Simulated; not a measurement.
# CF₂ (triplet): one geometry, many settings

What do other methods and options give for CF₂ (triplet) at this geometry, and how long do they take?

Computed with an electronic-structure code, Gaussian basis. Level: the settings change from run to run.

25 further runs of the same task are left out: 10 that didn't finish, 15 set aside as unsound or not needed.

**1. The geometry**

The geometry is a PBE0/def2-TZVP stationary point (not a proven minimum).

3 atoms, charge 0, spin multiplicity 3.

Atoms are counted from 1 here; the program's logs count them from 0.

Bond lengths: C1–F2 1.309 Å, C1–F3 1.309 Å. Angles: F2–C1–F3 119.5°.

**2. BCCD(T) on UHF/6-31G***

Contents of in.yaml:

```yaml
crystal:
  periodic: [false, false, false]
  atoms:
    - {symbol: C, position_ang: [0.000000, -0.500907, 0.000000]}
    - {symbol: F, position_ang: [0.000000, 0.158336, -1.130366]}
    - {symbol: F, position_ang: [0.000000, 0.158336, 1.130366]}
basis:
  gaussian: {orbitals: "6-31G*"}
magnetization: {spin_polarized: true, initial_magnetization: 2}
correlation: {method: bccd_t, electrons: outside_noble_gas}
```

On the command line:

```
dft run in.yaml --threads 1 --pin off --events-out ev --progress --plain --max-ram 2393MiB
```

Standard output:

```text
Functional definition: HF
  name "HF"
  cite "Fock, Z. Phys. 61, 126 (1930) doi:10.1007/BF01340294"
  parent pbe
  exchange = exact_x
  correlation = 0
396 factors; integrals over basis functions are off by at most 9.5e-4 eV
mean field evaluation 1: about -6436.4373 eV, gradient 1.8e1 eV
mean field evaluation 2: about -6436.4493 eV, gradient 1.8e1 eV
mean field evaluation 4: about -6438.3078 eV, gradient 3.5e0 eV
mean field evaluation 8: about -6438.4547 eV, gradient 2.1e-1 eV
mean field evaluation 16: about -6438.3928 eV, gradient 1.4e0 eV
mean field -6438.45525917 eV, -236.6088666329 hartree, gradient 9.5e-6 eV, S^2 2.006575; 0 other end points of the search recorded, 0 dependent functions left out
3 core orbitals not correlated: weight in the atoms' cores, before any rotation towards them, 1.000 or more for the frozen orbitals, at most 0.000 for the correlated occupied ones
reference -6438.45525917 eV, -236.6088666329 hartree; 10, 8 occupied and 32, 34 virtual orbitals, 396 factors
second order -11.40227023 eV of doubles, -0.00000000 eV of singles
cycle   1  -11.30453207 eV  change    9.8e-2 eV  update   8.5e-2
cycle   2  -11.58710429 eV  change   -2.8e-1 eV  update   2.8e-2
cycle   3  -11.65742288 eV  change   -7.0e-2 eV  update   1.7e-2
cycle   4  -11.64176627 eV  change    1.6e-2 eV  update   5.7e-3
cycle   5  -11.63689729 eV  change    4.9e-3 eV  update   2.2e-3
cycle   6  -11.63709289 eV  change   -2.0e-4 eV  update   7.4e-4
cycle   7  -11.63699538 eV  change    9.8e-5 eV  update   3.1e-4
cycle   8  -11.63710475 eV  change   -1.1e-4 eV  update   1.1e-4
cycle   9  -11.63713739 eV  change   -3.3e-5 eV  update   4.3e-5
cycle  10  -11.63711731 eV  change    2.0e-5 eV  update   1.3e-5
perturbative correction -0.31456671 eV, -0.0115601134 hartree
Total energy: -6450.40694320 eV, -237.0480829196 hartree
```

It took 1.2 s on 1 thread of Arm Neoverse V2, shared host.

From the report: ⟨S²⟩ of the determinant 2.007 (pure triplet: 2.00); correlation -11.9517 eV; largest double amplitude 0.02.

**3. CCSD on UHF/6-31G***

Edit in.yaml of step 2 so:

```diff
@@ -9,2 +9,2 @@
 magnetization: {spin_polarized: true, initial_magnetization: 2}
-correlation: {method: bccd_t, electrons: outside_noble_gas}
+correlation: {method: ccsd, electrons: all}
```

The command is unchanged.

Standard output:

```text
Functional definition: HF
  name "HF"
  cite "Fock, Z. Phys. 61, 126 (1930) doi:10.1007/BF01340294"
  parent pbe
  exchange = exact_x
  correlation = 0
396 factors; integrals over basis functions are off by at most 9.5e-4 eV
mean field evaluation 1: about -6436.4373 eV, gradient 1.8e1 eV
mean field evaluation 2: about -6436.4493 eV, gradient 1.8e1 eV
mean field evaluation 4: about -6438.3078 eV, gradient 3.5e0 eV
mean field evaluation 8: about -6438.4547 eV, gradient 2.1e-1 eV
mean field evaluation 16: about -6438.3928 eV, gradient 1.4e0 eV
mean field -6438.45525917 eV, -236.6088666329 hartree, gradient 9.5e-6 eV, S^2 2.006575; 0 other end points of the search recorded, 0 dependent functions left out
reference -6438.45525917 eV, -236.6088666329 hartree; 13, 11 occupied and 32, 34 virtual orbitals, 396 factors
second order -11.64831807 eV of doubles, -0.00000000 eV of singles
cycle   1  -11.55239362 eV  change    9.6e-2 eV  update   8.5e-2
cycle   2  -11.84436489 eV  change   -2.9e-1 eV  update   2.4e-2
cycle   3  -11.92684586 eV  change   -8.2e-2 eV  update   1.6e-2
cycle   4  -11.92326248 eV  change    3.6e-3 eV  update   5.0e-3
cycle   5  -11.92178929 eV  change    1.5e-3 eV  update   2.1e-3
cycle   6  -11.92242121 eV  change   -6.3e-4 eV  update   6.4e-4
cycle   7  -11.92244464 eV  change   -2.3e-5 eV  update   2.8e-4
cycle   8  -11.92248098 eV  change   -3.6e-5 eV  update   9.1e-5
cycle   9  -11.92251210 eV  change   -3.1e-5 eV  update   3.2e-5
cycle  10  -11.92249543 eV  change    1.7e-5 eV  update   9.1e-6
Total energy: -6450.37775460 eV, -237.0470102585 hartree
```

Wall time 0.87 s (1 thread of Arm Neoverse V2, shared host).

From the report: ⟨S²⟩ of the determinant 2.007 (pure triplet: 2.00); correlation -11.9225 eV; T1 0.016; largest double amplitude 0.02.

**4. HF/cc-pVDZ**

Edit in.yaml of step 3 so:

```diff
@@ -7,4 +7,5 @@
 basis:
-  gaussian: {orbitals: "6-31G*"}
+  gaussian: {orbitals: cc-pVDZ, fitting: {mean_field: def2-universal-jkfit}, point_charges: [{charge: -0.50, position_ang: [4.061, -0.711, 0.218]}]}
 magnetization: {spin_polarized: true, initial_magnetization: 2}
-correlation: {method: ccsd, electrons: all}
+hamiltonian: {xc: hf, pseudopotentials: {relativity: none}}
+output: {forces: true, orbitals: {seedname: orbitals}}
```

The command is unchanged.

Standard output:

```text
Functional definition: HF
  name "HF"
  cite "Fock, Z. Phys. 61, 126 (1930) doi:10.1007/BF01340294"
  parent pbe
  exchange = exact_x
  correlation = 0
229 factors; integrals over basis functions are off by at most 1.8e-1 eV
mean field evaluation 1: about -6436.8056 eV, gradient 1.8e1 eV
mean field evaluation 2: about -6438.3584 eV, gradient 7.9e0 eV
mean field evaluation 4: about -6438.7967 eV, gradient 1.5e0 eV
mean field evaluation 8: about -6438.8379 eV, gradient 1.8e-5 eV
mean field -6438.83786731 eV, -236.6229272227 hartree, gradient 1.8e-5 eV, S^2 2.007034; 0 other end points of the search recorded, 0 dependent functions left out
the calculation of the forces begins
reference -6438.83786731 eV, -236.6229272227 hartree; 13, 11 occupied and 29, 31 virtual orbitals, 229 factors
Total energy: -6438.83786731 eV, -236.6229272227 hartree
Atom 0 at     0.000000    -0.500907     0.000000 Å, force     0.109627     0.048575     0.037016 eV/Å
Atom 1 at     0.000000     0.158336    -1.130366 Å, force    -0.040008    -0.009480     0.291264 eV/Å
Atom 2 at     0.000000     0.158336     1.130366 Å, force    -0.044557    -0.026663    -0.325669 eV/Å
Dipole moment:     0.026601    -0.188607     0.002281 e Å
```

It took 0.12 s on 1 thread of Arm Neoverse V2, shared host.

From the report: ⟨S²⟩ of the determinant 2.007 (pure triplet: 2.00).

**5. CCSD/cc-pVDZ**

Contents of in.yaml:

```yaml
crystal:
  periodic: [false, false, false]
  atoms:
    - {symbol: C, position_ang: [0.000000, -0.500907, 0.000000]}
    - {symbol: F, position_ang: [0.000000, 0.158336, -1.130366]}
    - {symbol: F, position_ang: [0.000000, 0.158336, 1.130366]}
basis:
  gaussian: {orbitals: cc-pVDZ}
magnetization: {spin_polarized: true, initial_magnetization: 2}
hamiltonian: {xc: {name: B3LYP}}
correlation: {method: ccsd, electrons: outside_noble_gas}
output: {forces: true}
```

Same command.

Standard output:

```text
Functional definition: B3LYP
  name "B3LYP"
  cite "Stephens, Devlin, Chabalowski & Frisch, J. Phys. Chem. 98, 11623 (1994) doi:10.1021/j100096a001"
  cite "Becke, Phys. Rev. A 38, 3098 (1988) doi:10.1103/PhysRevA.38.3098"
  cite "Lee, Yang & Parr, Phys. Rev. B 37, 785 (1988) doi:10.1103/PhysRevB.37.785"
  cite "Vosko, Wilk & Nusair, Can. J. Phys. 58, 1200 (1980) doi:10.1139/p80-159"
  parameter a0 = 0.2
  parameter ax = 0.72
  parameter ac = 0.81
  exchange = (1 - a0 - ax)*slater_x + ax*b88_x + a0*exact_x
  correlation = (1 - ac)*vwn_rpa_c + ac*lyp_c
391 factors; integrals over basis functions are off by at most 8.5e-4 eV
mean field evaluation 1: about -6465.3960 eV, gradient 1.3e1 eV
mean field evaluation 2: about -6465.4854 eV, gradient 1.3e1 eV
mean field evaluation 4: about -6466.0284 eV, gradient 3.6e0 eV
mean field evaluation 8: about -6466.0789 eV, gradient 3.8e-2 eV
mean field evaluation 16: about -6466.0790 eV, gradient 5.0e-6 eV
mean field -6466.07895673 eV, -237.6240187941 hartree, gradient 3.7e-6 eV, S^2 2.003051; 0 other end points of the search recorded, 0 dependent functions left out
3 core orbitals not correlated: weight in the atoms' cores, before any rotation towards them, 1.000 or more for the frozen orbitals, at most 0.000 for the correlated occupied ones
reference -6438.18000274 eV, -236.5987511454 hartree; 10, 8 occupied and 29, 31 virtual orbitals, 391 factors
second order -13.00780485 eV of doubles, -0.45297920 eV of singles
cycle   1  -12.76463458 eV  change    6.8e-1 eV  update   9.6e-2
cycle   2  -13.10827480 eV  change   -3.4e-1 eV  update   3.6e-2
cycle   3  -13.17709280 eV  change   -6.9e-2 eV  update   6.9e-3
cycle   4  -13.17862383 eV  change   -1.5e-3 eV  update   1.8e-3
cycle   5  -13.17782411 eV  change    8.0e-4 eV  update   6.3e-4
cycle   6  -13.17794631 eV  change   -1.2e-4 eV  update   2.6e-4
cycle   7  -13.17795655 eV  change   -1.0e-5 eV  update   8.9e-5
cycle   8  -13.17797159 eV  change   -1.5e-5 eV  update   3.0e-5
cycle   9  -13.17798343 eV  change   -1.2e-5 eV  update   1.2e-5
cycle  10  -13.17798176 eV  change    1.7e-6 eV  update   4.6e-6
the calculation of the forces begins
Total energy: -6451.35798450 eV, -237.0830330429 hartree
Atom 0 at     0.000000    -0.500907     0.000000 Å, force     0.000000    -0.677387    -0.000000 eV/Å
Atom 1 at     0.000000     0.158336    -1.130366 Å, force    -0.000000     0.338693    -0.667968 eV/Å
Atom 2 at     0.000000     0.158336     1.130366 Å, force    -0.000000     0.338693     0.667969 eV/Å
Dipole moment:     0.000000    -0.103616    -0.000000 e Å
```

Run time: 3.5 s. Hardware: 1 thread of Arm Neoverse V2, shared host.

From the report: ⟨S²⟩ of the determinant 2.003 (pure triplet: 2.00); correlation -13.1780 eV; T1 0.012; largest double amplitude 0.03. The orbitals are Kohn-Sham ones, so correlation energy and T1 don't compare with those on Hartree-Fock orbitals.

**6. HF/cc-pVDZ**

Contents of in.yaml:

```yaml
crystal:
  periodic: [false, false, false]
  atoms:
    - {symbol: C, position_ang: [0.000000, -0.500907, 0.000000]}
    - {symbol: F, position_ang: [0.000000, 0.158336, -1.130366]}
    - {symbol: F, position_ang: [0.000000, 0.158336, 1.130366]}
basis:
  gaussian: {orbitals: cc-pVDZ}
magnetization: {spin_polarized: false, initial_magnetization: 2}
hamiltonian: {xc: hf}
scf: {lower_state_search: off}
output: {orbitals: {seedname: orbitals}}
```

Launched as before.

Standard output:

```text
Functional definition: HF
  name "HF"
  cite "Fock, Z. Phys. 61, 126 (1930) doi:10.1007/BF01340294"
  parent pbe
  exchange = exact_x
  correlation = 0
these checks for a lower state are left out or cut short: stability, starts, cluster_reference, orbital_swaps, neighbouring_geometries, increment
391 factors; integrals over basis functions are off by at most 8.5e-4 eV
mean field evaluation 1: about -6436.7584 eV, gradient 2.3e1 eV
mean field evaluation 2: about -6436.7636 eV, gradient 2.4e1 eV
mean field evaluation 4: about -6438.6390 eV, gradient 4.2e0 eV
mean field evaluation 8: about -6438.7025 eV, gradient 1.8e-4 eV
mean field -6438.70246306 eV, -236.6179512081 hartree, gradient 1.8e-6 eV, S^2 2.000000; 0 other end points of the search recorded, 0 dependent functions left out
reference -6438.70246306 eV, -236.6179512081 hartree; 13, 11 occupied and 29, 31 virtual orbitals, 391 factors
Total energy: -6438.70246306 eV, -236.6179512081 hartree
Checks for a lower state left out: stability, starts, cluster_reference, orbital_swaps, neighbouring_geometries, increment
```

Wall time 0.12 s (1 thread of Arm Neoverse V2, shared host).

(Part 1 of 2 ends here.)
